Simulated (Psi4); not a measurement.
# H2O (water): revPBE/aug-cc-pVTZ

What is the vertical singlet–triplet gap of H2O (water) at revPBE/aug-cc-pVTZ? 

Program for the calculation: Psi4 1.11.

1 further run of the same task is left out (it didn't finish).

**What was measured.**

NIST CCCBDB quotes, for the gas: dipole moment 1.85 D.

The results are compared with them further down.

### 1 The structure to begin with

The species is H2O (3 atoms), meant as a singlet with charge 0. SMILES: `O`. Geometry: relaxed at PBE0-D4/def2-TZVP.

Bond lengths: O1–H2 0.960 Å, O1–H3 0.960 Å. Angles: H2–O1–H3 105.1°.

### 2 Energy and forces at revPBE/aug-cc-pVTZ

File calc.inp:

```
memory 1600 mb

molecule system {
  O
  H 1 0.959561
  H 1 0.959519 2 105.05009
  units angstrom
  symmetry c1
  no_reorient
  no_com
}

set globals {
  puream               true
  e_convergence        1e-09
  d_convergence        1e-08
  scf_type             pk
  dft_radial_points    99
  dft_spherical_points 590
}

e_tot, wfn = gradient("revpbe/aug-cc-pVTZ", return_wfn=True)
oeprop(wfn, "WIBERG_LOWDIN_INDICES", "DIPOLE", "MAYER_INDICES")
print_variables()
```

Run with:

```console
$ psi4 -n 1 calc.inp calc.out
```

calc.out:

```text
[...]
  Running in c1 symmetry.
[...]
  Nuclear repulsion =    9.171301060888933
[...]
  Multiplicity = 1
[...]
  Nalpha       = 5
  Nbeta        = 5
[...]
    Number of basis functions: 92
[...]
   @RKS iter   1:   -76.22390166220133   -1.26036e-01   8.64377e-03 DIIS/ADIIS
[...]
   @RKS iter   9:   -76.44021962415226   -1.89004e-12   4.50534e-10 DIIS
[...]
    Orbital Energies [Eh]
    ---------------------
    Doubly Occupied:
       1A    -18.771961     2A     -0.932636     3A     -0.484587
       4A     -0.340861     5A     -0.264239
[...]
  @RKS Final Energy:   -76.44021962415226
   => Energetics <=
    Nuclear Repulsion Energy =              9.1713010608889327
    One-Electron Energy =                -122.9406451987508859
    Two-Electron Energy =                  46.6272054961880684
    DFT Exchange-Correlation Energy =      -9.2980809824783748
    Empirical Dispersion Energy =           0.0000000000000000
    VV10 Nonlocal Energy =                  0.0000000000000000
    Total Energy =                        -76.4402196241522631
[...]
  -Total Gradient:
     Atom            X                  Y                   Z
    ------   -----------------  -----------------  -----------------
       1       -0.011012866745    -0.008399262098    -0.000000000000
       2        0.000941753629     0.010132533225     0.000000000000
       3        0.010071625650    -0.001732877198     0.000000000000
[...]
 Multipole Moments:
 ------------------------------------------------------------------------------------
     Multipole            Electronic (a.u.)      Nuclear  (a.u.)        Total (a.u.)
 ------------------------------------------------------------------------------------
 L = 1.  Multiply by 2.5417464519 to convert [e a0] to [Debye]
 Dipole X            :          0.2174412           -0.7711998           -0.5537586
 Dipole Y            :          0.1667182           -0.5912620           -0.4245438
 Dipole Z            :          0.0000000            0.0000000            0.0000000
 Magnitude           :                                                    0.6977722
[...]
```

It took 8.1 s on 1 thread of Intel Xeon 6975P-C (Granite Rapids), shared host; peak memory 0.82 GiB.

### 3 The triplet at the same level

File calc.in:

```
memory 1.6 GB

molecule {
  0 3
  O     -0.302700     0.200200    -0.140600
  H      0.466500     0.548400     0.315300
  H     -0.163800    -0.748600    -0.174700
  symmetry c1
}

set {
  basis aug-cc-pVTZ
  reference uks
  puream true
  e_convergence 1e-09
  d_convergence 1e-08
  scf_type pk
  dft_radial_points 99
  dft_spherical_points 590
  maxiter 100
}

e_tot, wfn = gradient('revpbe', return_wfn=True)
oeprop(wfn, 'LOWDIN_CHARGES', 'MAYER_INDICES', 'DIPOLE')
```

Run with:

```console
$ psi4 calc.in calc.out -n 1
```

calc.out:

```text
[...]
  Running in c1 symmetry.
[...]
  Nuclear repulsion =    9.171300754468179
[...]
  Multiplicity = 3
[...]
  Nalpha       = 6
  Nbeta        = 4
[...]
    Number of basis functions: 92
[...]
   @UKS iter   1:   -76.15031149956165   -5.24459e-02   3.39722e-03 DIIS/ADIIS
[...]
   @UKS iter   9:   -76.18159044397241   -2.16005e-12   5.56585e-09 DIIS
[...]
   @S^2 Observed:                2.001724811E+00
[...]
    Orbital Energies [Eh]
    ---------------------
    Alpha Occupied:
       1A    -19.019489     2A     -1.151135     3A     -0.660810
       4A     -0.535419     5A     -0.534321     6A     -0.109332
    Alpha Virtual:
       7A     -0.045006     8A      0.012529     9A      0.023273
      10A      0.035341    11A      0.036834    12A      0.089150
      13A      0.099077    14A      0.121541    15A      0.147186
      16A      0.147829    17A      0.242152    18A      0.246893
      19A      0.249891    20A      0.380346    21A      0.412157
      22A      0.464101    23A      0.472787    24A      0.479910
      25A      0.578177    26A      0.578815    27A      0.601612
[...]
  @UKS Final Energy:   -76.18159044397241
   => Energetics <=
    Nuclear Repulsion Energy =              9.1713007544681791
    One-Electron Energy =                -120.8883304709416109
    Two-Electron Energy =                  44.6875222240038141
    DFT Exchange-Correlation Energy =      -9.1520829515027877
    Empirical Dispersion Energy =           0.0000000000000000
    VV10 Nonlocal Energy =                  0.0000000000000000
    Total Energy =                        -76.1815904439724108
[...]
  -Total Gradient:
     Atom            X                  Y                   Z
    ------   -----------------  -----------------  -----------------
       1        0.093011616844    -0.056205623103    -0.000000000000
       2       -0.085873218169    -0.037082542732     0.000000000000
       3       -0.007138957886     0.093288502495    -0.000000000000
[...]
 Multipole Moments:
 ------------------------------------------------------------------------------------
     Multipole            Electronic (a.u.)      Nuclear  (a.u.)        Total (a.u.)
 ------------------------------------------------------------------------------------
 L = 1.  Multiply by 2.5417464519 to convert [e a0] to [Debye]
 Dipole X            :         -1.2405840            0.8318109           -0.4087731
 Dipole Y            :          0.7491960           -0.5024246            0.2467714
 Dipole Z            :          0.0000000            0.0000000            0.0000000
 Magnitude           :                                                    0.4774846
[...]
```

Wall time 11 s (1 thread of Intel Xeon 6975P-C (Granite Rapids), shared host); peak memory 0.82 GiB.

### 4 Outcome

Level: revPBE/aug-cc-pVTZ.

```
                                        quantity         value
                           singlet: total energy  -76.44022 Eh
                          singlet: dipole moment        1.77 D
                            singlet: HOMO energy      -7.19 eV
                            singlet: LUMO energy      -0.98 eV
                          singlet: HOMO–LUMO gap       6.21 eV
               singlet: largest force on an atom    0.712 eV/Å
                           triplet: total energy  -76.18159 Eh
                          triplet: dipole moment        1.21 D
     triplet: HOMO energy (highest over α and β)      -2.98 eV
                                   triplet: ⟨S²⟩         2.002
               triplet: largest force on an atom    5.588 eV/Å
vertical energy of the triplet above the singlet      7.038 eV
```

**Reading.** At this shape the triplet lies 7.04 eV (679 kJ/mol) above the singlet. The largest force (singlet) is 0.71 eV/Å: the shape isn't a stationary point for this species at this level. At revPBE/aug-cc-pVTZ: The measured dipole moment is 1.85 D (NIST CCCBDB); the computed value is 0.08 D (4 %) too low.
